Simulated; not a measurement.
**Al₂H (quartet): correlated methods under varied settings at scale of all distances = 2.425**

What do other methods and options give for Al₂H (quartet) at this geometry, and how long do they take?

Computed with an electronic-structure code, Gaussian basis. Level: the settings change from run to run.

8 further runs of the same task are left out: 7 that didn't finish, 1 set aside as unsound or not needed.

**1. The geometry**

The geometry derives from a PBE0/def2-TZVP stationary point (not a proven minimum). All distances are scaled together.

3 atoms, charge 0, spin multiplicity 4.

Atoms are counted from 1 here; the program's logs count them from 0.

No contacts short enough for the rule that draws bonds.

Coordinates:

```
Al    0.00000    0.00000    0.62821
Al    0.00000    0.00000   -5.09580
H     0.00000    0.00000    4.46759
```

**2. BCCD on UHF/6-31++G****

Input file in.yaml:

```yaml
crystal:
  periodic: [false, false, false]
  atoms:
    - {symbol: Al, position_ang: [0.000000, 0.000000, 0.628212]}
    - {symbol: Al, position_ang: [0.000000, 0.000000, -5.095797]}
    - {symbol: H, position_ang: [0.000000, 0.000000, 4.467586]}
basis:
  gaussian: {orbitals: "6-31++G**", point_charges: [{charge: 1.00, position_ang: [2.755, -0.439, -0.389]}]}
magnetization: {spin_polarized: true, initial_magnetization: 3}
correlation: {method: bccd, electrons: outside_noble_gas, diis_vectors: 12}
accuracy: high
scf: {lower_state_search: off}
output: {forces: true}
```

On the command line:

```console
> dft run in.yaml --threads 1 --pin off --events-out ev --progress --plain --max-ram 2393MiB
```

Log (excerpt; [...] marks lines left out):

```text
Functional definition: HF
  name "HF"
  cite "Fock, Z. Phys. 61, 126 (1930) doi:10.1007/BF01340294"
  parent pbe
[...]
795 factors; integrals over basis functions are off by at most 1.3e-8 eV
[...]
mean field -13177.59813647 eV, -484.2677994184 hartree, gradient 4.9e-8 eV, S^2 3.768337; 0 other end points of the search recorded, 0 dependent functions left out
10 core orbitals not correlated: weight in the atoms' cores, before any rotation towards them, 1.000 or more for the frozen orbitals, at most 0.000 for the correlated occupied ones
reference -13177.59813647 eV, -484.2677994184 hartree; 5, 2 occupied and 37, 40 virtual orbitals, 795 factors
second order -1.55905736 eV of doubles, -0.00000000 eV of singles
cycle   1  -2.02603666 eV  change   -4.7e-1 eV  update   8.0e-2
[...]
cycle  43  -2.31171226 eV  change   1.0e-10 eV  update  6.6e-10
[...]
Total energy: -13179.90984873 eV, -484.3527532769 hartree
Atom 0 at     0.000000     0.000000     0.628212 Å, force     0.789440    -0.125795    -0.411305 eV/Å
Atom 1 at     0.000000     0.000000    -5.095797 Å, force     0.011950    -0.001904     0.136521 eV/Å
Atom 2 at     0.000000     0.000000     4.467586 Å, force     0.005393    -0.000859    -0.005786 eV/Å
Dipole moment:    -0.757322     0.120677    -0.326175 e Å
Checks for a lower state left out: starts, cluster_reference, orbital_swaps, neighbouring_geometries, increment
```

It took 8 s on 1 thread of Intel Xeon 6975P-C, shared host; peak memory 0.28 GiB.

From the report: ⟨S²⟩ of the determinant 3.768 (pure quartet: 3.75); correlation -2.3117 eV; largest double amplitude 0.08.

**3. BCCD(T) on UHF/STO-3G**

Input file in.yaml:

```yaml
crystal:
  periodic: [false, false, false]
  atoms:
    - {symbol: Al, position_ang: [0.000000, 0.000000, 0.628212]}
    - {symbol: Al, position_ang: [0.000000, 0.000000, -5.095797]}
    - {symbol: H, position_ang: [0.000000, 0.000000, 4.467586]}
basis:
  gaussian: {orbitals: STO-3G}
magnetization: {spin_polarized: true, initial_magnetization: 3}
correlation: {method: bccd_t, electrons: outside_noble_gas}
output: {forces: true}
```

Same command.

Log (excerpt; [...] marks lines left out):

```text
Functional definition: HF
  name "HF"
  cite "Fock, Z. Phys. 61, 126 (1930) doi:10.1007/BF01340294"
  parent pbe
[...]
188 factors; integrals over basis functions are off by at most 1.5e-5 eV
[...]
mean field -13012.03416949 eV, -478.1834358551 hartree, gradient 6.8e-7 eV, S^2 3.750010; 22 other end points of the search recorded, 0 dependent functions left out
determinant -13012.03416949 eV, -478.1834358551 hartree, with singles and doubles -13013.42273699 eV, -478.2344647697 hartree
determinant -13012.03126849 eV, -478.1833292453 hartree, with singles and doubles -13013.42039318 eV, -478.2343786363 hartree
determinant -13012.03013383 eV, -478.1832875474 hartree, with singles and doubles -13013.41894134 eV, -478.2343252819 hartree
determinant -13012.02887681 eV, -478.1832413528 hartree, with singles and doubles -13013.41729154 eV, -478.2342646530 hartree
[...]
10 core orbitals not correlated: weight in the atoms' cores, before any rotation towards them, 1.000 or more for the frozen orbitals, at most 0.000 for the correlated occupied ones
reference -13012.03416949 eV, -478.1834358551 hartree; 5, 2 occupied and 4, 7 virtual orbitals, 188 factors
second order -0.77158337 eV of doubles, -0.00000000 eV of singles
cycle   1  -1.39094272 eV  change   -5.0e-7 eV  update   4.1e-5
[...]
cycle   3  -1.39094217 eV  change    1.1e-9 eV  update  5.0e-10
perturbative correction -0.00000956 eV, -0.0000003514 hartree
[...]
Total energy: -13013.42512121 eV, -478.2345523883 hartree
Atom 0 at     0.000000     0.000000     0.628212 Å, force     0.000000     0.000000     0.000781 eV/Å
Atom 1 at     0.000000     0.000000    -5.095797 Å, force     0.000000    -0.000000     0.002580 eV/Å
Atom 2 at     0.000000     0.000000     4.467586 Å, force     0.000000     0.000000    -0.003361 eV/Å
Dipole moment:     0.000000     0.000000    -0.003710 e Å
```

It took 1.1 s on 1 thread of Intel Xeon 6975P-C, shared host.

From the report: ⟨S²⟩ of the determinant 3.750 (pure quartet: 3.75); correlation -1.3910 eV; largest double amplitude 0.13.

**4. HF/6-31G**

in.yaml: that of step 3 with these lines changed.

```diff
@@ -7,5 +7,5 @@
 basis:
-  gaussian: {orbitals: STO-3G}
+  gaussian: {orbitals: 6-31G}
 magnetization: {spin_polarized: true, initial_magnetization: 3}
-correlation: {method: bccd_t, electrons: outside_noble_gas}
-output: {forces: true}
+hamiltonian: {xc: hf}
+output: {forces: true, orbitals: {seedname: orbitals}}
```

The command is unchanged.

Log (excerpt; [...] marks lines left out):

```text
Functional definition: HF
  name "HF"
  cite "Fock, Z. Phys. 61, 126 (1930) doi:10.1007/BF01340294"
  parent pbe
[...]
309 factors; integrals over basis functions are off by at most 1.9e-4 eV
[...]
mean field -13175.96133419 eV, -484.2076480443 hartree, gradient 7.5e-6 eV, S^2 3.750505; 8 other end points of the search recorded, 0 dependent functions left out
[...]
reference -13175.96133419 eV, -484.2076480443 hartree; 15, 12 occupied and 13, 16 virtual orbitals, 309 factors
Total energy: -13175.96133419 eV, -484.2076480443 hartree
Atom 0 at     0.000000     0.000000     0.628212 Å, force     0.000000     0.000000    -0.026052 eV/Å
Atom 1 at     0.000000     0.000000    -5.095797 Å, force     0.000000    -0.000000     0.024708 eV/Å
Atom 2 at     0.000000     0.000000     4.467586 Å, force     0.000000     0.000000     0.001344 eV/Å
Dipole moment:    -0.000000    -0.000000    -0.059621 e Å
```

It took 0.48 s on 1 thread of Intel Xeon 6975P-C, shared host.

From the report: ⟨S²⟩ of the determinant 3.751 (pure quartet: 3.75).

**5. NEVPT2(5,8)/6-31G**

Input file in.yaml:

```yaml
crystal:
  periodic: [false, false, false]
  atoms:
    - {symbol: Al, position_ang: [0.000000, 0.000000, 0.628212]}
    - {symbol: Al, position_ang: [0.000000, 0.000000, -5.095797]}
    - {symbol: H, position_ang: [0.000000, 0.000000, 4.467586]}
basis:
  gaussian: {orbitals: 6-31G}
magnetization: {spin_polarized: false, initial_magnetization: 3}
correlation: {method: sc_nevpt2, electrons: outside_noble_gas, active_space: {window: {electrons: 5, orbitals: 8}}}
```

Same command.

Log (excerpt; [...] marks lines left out):

```text
Functional definition: HF
  name "HF"
  cite "Fock, Z. Phys. 61, 126 (1930) doi:10.1007/BF01340294"
  parent pbe
[...]
309 factors; integrals over basis functions are off by at most 1.9e-4 eV
[...]
mean field -13175.95897228 eV, -484.2075612454 hartree, gradient 9.2e-7 eV, S^2 3.750000; 19 other end points of the search recorded, 0 dependent functions left out
reference -13175.95897228 eV, -484.2075612454 hartree; 15, 12 occupied and 13, 16 virtual orbitals, 309 factors
state -13176.75739226 eV, -484.2369026385 hartree
state -13176.75739226 eV, -484.2369026385 hartree; corrected -13177.22488314 eV, -484.2540826116 hartree
state -13176.75602429 eV, -484.2368523668 hartree
state -13176.75602429 eV, -484.2368523668 hartree; corrected -13177.22750539 eV, -484.2541789775 hartree
state -13176.75602429 eV, -484.2368523668 hartree; corrected -13177.22750539 eV, -484.2541789775 hartree
WARN: the results are in doubt because another end's mean lies 0.001 eV lower, and its corrected mean 0.003 eV higher
Total energy: -13177.22750539 eV, -484.2541789775 hartree
In doubt: another end's mean lies 0.001 eV lower, and its corrected mean 0.003 eV higher
```

Run time: 4.7 s. Hardware: 1 thread of Intel Xeon 6975P-C, shared host.

From the report: 150 determinants; active occupations 1.91, 1.00, 1.00, 1.00, 0.04, 0.04, 0.01, 0.01. Mind the lines of doubt at the end of the log.

**6. MRCISD+Q(3,6)/cc-pVDZ**

Input file in.yaml:

```yaml
crystal:
  periodic: [false, false, false]
  atoms:
    - {symbol: Al, position_ang: [0.000000, 0.000000, 0.628212]}
    - {symbol: Al, position_ang: [0.000000, 0.000000, -5.095797]}
    - {symbol: H, position_ang: [0.000000, 0.000000, 4.467586]}
basis:
  gaussian: {orbitals: cc-pVDZ}
magnetization: {spin_polarized: false, initial_magnetization: 3}
correlation: {method: fic_mrcisd_q, electrons: valence, active_space: {window: {electrons: 3, orbitals: 6}}}
```

Launched as before.

Log (excerpt; [...] marks lines left out):

```text
Functional definition: HF
  name "HF"
  cite "Fock, Z. Phys. 61, 126 (1930) doi:10.1007/BF01340294"
  parent pbe
[...]
409 factors; integrals over basis functions are off by at most 2.8e-4 eV
[...]
mean field -13176.85448024 eV, -484.2404705561 hartree, gradient 1.1e-6 eV, S^2 3.750000; 19 other end points of the search recorded, 0 dependent functions left out
reference -13176.85448024 eV, -484.2404705561 hartree; 15, 12 occupied and 26, 29 virtual orbitals, 409 factors
state -13176.86291446 eV, -484.2407805079 hartree
contracted CI cycle   1: correlation 0.00000000 eV, 0.0000000000 hartree, residual 7.65e0 eV
contracted CI cycle   2: correlation -2.44983200 eV, -0.0900296656 hartree, residual 1.50e0 eV
contracted CI cycle   3: correlation -2.55925715 eV, -0.0940509655 hartree, residual 5.49e-1 eV
contracted CI cycle   4: correlation -2.56828395 eV, -0.0943826944 hartree, residual 1.82e-1 eV
contracted CI cycle   5: correlation -2.56937037 eV, -0.0944226195 hartree, residual 5.38e-2 eV
contracted CI cycle   6: correlation -2.56945598 eV, -0.0944257655 hartree, residual 2.32e-2 eV
contracted CI cycle   7: correlation -2.56947219 eV, -0.0944263612 hartree, residual 9.58e-3 eV
contracted CI cycle   8: correlation -2.56947412 eV, -0.0944264324 hartree, residual 3.28e-3 eV
contracted CI cycle   9: correlation -2.56947442 eV, -0.0944264434 hartree, residual 9.74e-4 eV
state -13176.86291446 eV, -484.2407805079 hartree; corrected -13179.75938843 eV, -484.3472239629 hartree
WARN: 1 active orbitals are nearly empty or full. The corrections depend on them more than the energy does, and are more stable in an active space without them
Total energy: -13179.75938843 eV, -484.3472239629 hartree
```

It took 7.5 s on 1 thread of Intel Xeon 6975P-C, shared host.

From the report: 10 determinants; active occupations 1.00, 0.92, 0.92, 0.08, 0.08, 0.00. The report marks this result as in doubt.

**7. All runs side by side**

Where basis and cores are those of an earlier FCI/6-31G run (-13177.5808 eV), and the state is the same kind, the miss against it is given. † marks a result that the program doubts.

```tsv
level	correlated	functions	energy (eV)	from FCI (meV)	time
BCCD on UHF/6-31++G** (beside a point charge)	outside noble gas	52	-13179.9098		8 s
BCCD(T) on UHF/STO-3G	outside noble gas	19	-13013.4251		1.1 s
HF/6-31G		28	-13175.9613	1619.5	0.48 s
NEVPT2(5,8)/6-31G †	outside noble gas	28	-13177.2275	353.3	4.7 s
MRCISD+Q(3,6)/cc-pVDZ †	valence	41	-13179.7594		7.5 s
```

**8. Summary of results**

| quantity | value |
| --- | --- |
| runs | 5 |
| quickest | HF/6-31G, 0.48 s |
| slowest | BCCD on UHF/6-31++G** (beside a point charge), 8 s |

**Reading.** Total energies in different bases, with other cores or another treatment of relativity can't be set against each other. BCCD on UHF/6-31++G** (beside a point charge) took 17 times as long as HF/6-31G; the jobs differ in more than the method. Hartree-Fock, CASSCF and CASCI lack dynamic correlation by design.
